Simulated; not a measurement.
# CHB (singlet): trial inputs and their diagnosis at distance C2–H3 = 0.860 Å

2 inputs are run for CHB (singlet) as typed; the log has to tell whether the result can be used and what must change.

Method: the settings change from run to run; program: unnamed code, Gaussian basis.

## 1. The geometry

The geometry derives from a PBE0/def2-TZVP stationary point (not a proven minimum). One bond is set to the value named and the two fragments are kept rigid.

3 atoms, charge 0, spin multiplicity 1.

Atoms are counted from 1 here; the program's logs count them from 0.

Bond lengths: B1–C2 1.383 Å, C2–H3 0.860 Å. Angles: B1–C2–H3 134.1°.

As a file:

```csv
atom,x (Å),y (Å),z (Å)
B1,0.0000,0.0901,0.7761
C2,0.0000,-0.1152,-0.5915
H3,0.0000,0.4063,-1.2753
```

## 2. Attempt 1

The input, in.yaml:

```yaml
crystal:
  periodic: [false, false, false]
  atoms:
    - {symbol: B, position_ang: [0.000000, 0.090141, 0.776082]}
    - {symbol: C, position_ang: [0.000000, -0.115236, -0.591537]}
    - {symbol: H, position_ang: [0.000000, 0.406333, -1.275325]}
basis:
  gaussian: {orbitals: 6-31G}
magnetization: {spin_polarized: false}
hamiltonian: {xc: {name: r2SCAN}}
correlation: {method: CCSDT(Q), electrons: valence}
accuracy: high
```

The run is started by

```console
$ dft run in.yaml --threads 1 --pin off --events-out ev --progress --plain --max-ram 2393MiB
```

What it wrote:

```text
Error: YAML parse error: error: line 11 column 23: unknown variant `CCSDT(Q)`, expected one of mp2, rpa, ccsd, ccsd_t, bccd, bccd_t, ccsdt, ccsdt_q, ccsdt_q_b, ccsdtq, fci, sc_nevpt2, fic_nevpt4_sd, fic_mrcisd_q, fic_mrcisd_q_relaxed
  --> <input>:11:23
   |
 9 | magnetization: {spin_polarized: false}
10 | hamiltonian: {xc: {name: r2SCAN}}
11 | correlation: {method: CCSDT(Q), electrons: valence}
   |                       ^ unknown variant `CCSDT(Q)`, expected one of mp2, rpa, ccsd, ccsd_t, bccd, bccd_t, ccsdt, ccsdt_q, ccsdt_q_b, ccsdtq, fci, sc_nevpt2, fic_nevpt4_sd, fic_mrcisd_q, fic_mrcisd_q_relaxed
12 | accuracy: high
   |
```

Run time: 0.03 s. Hardware: 1 thread of Intel Xeon 6975P-C, shared host.

What is wrong: The run was refused. The method's name isn't one that the program knows. To mend it, name one from the list in the message.

## 3. Attempt 2

The input, in.yaml:

```yaml
crystal:
  periodic: [false, false, false]
  atoms:
    - {symbol: B, position_ang: [0.000000, 0.090141, 0.776082]}
    - {symbol: C, position_ang: [0.000000, -0.115236, -0.591537]}
    - {symbol: H, position_ang: [0.000000, 0.406333, -1.275325]}
basis:
  gaussian: {orbitals: 6-31G, fitting: {mean_field: def2-universal-jkfit}, point_charges: [{charge: 0.50, position_ang: [3.120, 0.236, -0.903]}]}
correlation: {active_space: {ras: {orbitals: [4, 0, 14], electrons: 28, max_holes: 2, max_particles: 2}, fixed_orbitals: true}}
scf: {lower_state_search: off}
```

Launched as before.

What it wrote:

```text
Functional definition: HF
  name "HF"
  cite "Fock, Z. Phys. 61, 126 (1930) doi:10.1007/BF01340294"
  parent pbe
  exchange = exact_x
  correlation = 0
these checks for a lower state are left out or cut short: stability, starts, cluster_reference, orbital_swaps, neighbouring_geometries, increment
168 factors; integrals over basis functions are off by at most 1.0e-2 eV
mean field evaluation 1: about -1703.7160 eV, gradient 3.4e1 eV
mean field evaluation 2: about -1703.5739 eV, gradient 4.0e1 eV
mean field evaluation 4: about -1708.3960 eV, gradient 2.1e0 eV
mean field evaluation 8: about -1708.5625 eV, gradient 2.5e-1 eV
mean field -1708.57902081 eV, -62.7891208983 hartree, gradient 3.0e-6 eV, S^2 0.000000; 0 other end points of the search recorded, 0 dependent functions left out
reference -1708.57902081 eV, -62.7891208983 hartree; 6, 6 occupied and 14, 14 virtual orbitals, 168 factors
Error: 28 electrons in 18 orbitals form no window around the highest filled level of the reference
```

Wall time 0.06 s (1 thread of Intel Xeon 6975P-C, shared host).

What is wrong: The run stopped with an error. The electron count of the restricted space is wrong. Fix: count the correlated electrons again.

## 4. Summary

```csv
attempt,level,ended,cause,time
1,'CCSDT(Q)'/6-31G,refused,the method's name isn't one that the program knows,0.03 s
2,CISD/6-31G,stopped by an error,the electron count of the restricted space is wrong,0.06 s
```

1 refused, 1 stopped by an error.
